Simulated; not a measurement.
**Property card for Cr**

Cr:
```cif
data_Cr2
_chemical_formula_sum 'Cr2'
_space_group_name_H-M_alt 'P 1'
_space_group_IT_number 1
_cell_length_a 2.94549
_cell_length_b 2.94549
_cell_length_c 2.94549
_cell_angle_alpha 90.000
_cell_angle_beta 90.000
_cell_angle_gamma 90.000
loop_
_space_group_symop_operation_xyz
  'x, y, z'
loop_
_atom_site_label
_atom_site_type_symbol
_atom_site_fract_x
_atom_site_fract_y
_atom_site_fract_z
_atom_site_occupancy
Cr1 Cr 0.00000 0.00000 0.00000 1
Cr2 Cr 0.50000 0.50000 0.50000 1
```
Starting moments (μB, in the order of the atoms Cr Cr): 2.7 -2.7.

Space group Im-3m (No. 229), bcc (W type); conventional cell a = 2.945 Å, b = 2.945 Å, c = 2.945 Å, α = 90.00°, β = 90.00°, γ = 90.00°.

Method: plane-wave PAW r²SCAN+D4. Structure relaxed to zero pressure with the same functional. Other levels are named where they apply.

### Cell and energy

```yaml
volume_per_atom: 12.78 Å³
density: 6.76 g/cm³
```

### Electronic structure

```yaml
electronic_character: metallic (no gap)
Density of states at the Fermi level: 0.11 states/eV per atom (mean over ±0.08 eV)
```

### Magnetism

```yaml
magnetic_order: antiferromagnetic
net_moment: 0.00 μB per atom
```

### Mechanics

```yaml
Bulk modulus (Birch–Murnaghan fit): 113 GPa
Pressure derivative B′: 5.0
mechanical_stability: stable (all eigenvalues of C positive)
hill_bulk_and_shear_moduli: 110 and 125 GPa
Young's modulus: 271 GPa
Poisson's ratio: 0.09
debye_temperature_from_the_elastic_constants: 597 K
```

Measured values beside these (the calculation is for a static lattice, so differences also hold thermal and zero-point effects unless the basis says static lattice):

| quantity | measured | r²SCAN+D4 | basis and source |
|---|---|---|---|
| a (Å) | 2.877 | 2.945 | static lattice; 0 K; corrected for temperature and zero-point phonon effects; as given in H. Levämäki, M. P. J. Punkkinen, K. Kokko et al., Physical Review B (2014), arXiv:1402.3671 |
| B₀ (GPa) | 194 | 113 | static lattice; 0 K; corrected for temperature and zero-point phonon effects; sources disagree; as given in H. Levämäki, M. P. J. Punkkinen, K. Kokko et al., Physical Review B (2014), arXiv:1402.3671 |

The cell was relaxed with r²SCAN+D4 under the symmetry of its start, as lowered by the spin order. The final state is antiferromagnetic, chosen from 3 collinear starts compared on coarse meshes (ties went to the first, and starts can fall back to one state), not a proven ground state. Textbook magnetic order: a spin-density-wave antiferromagnet. Other orbital occupations within this spin state were not tried. For itinerant 3d metals, meta-GGAs of the SCAN family and hybrids are commonly reported to give too large moments. The pairwise dispersion correction was not fitted to metals. As this level gives no gap, shear constants depend on the k-mesh and smearing (Fermi–Dirac, 0.1 eV here). Point labels and valley counts follow the cell and symmetry of the run, lower than the named group.

Potentials: the later of the program's two PAW sets.
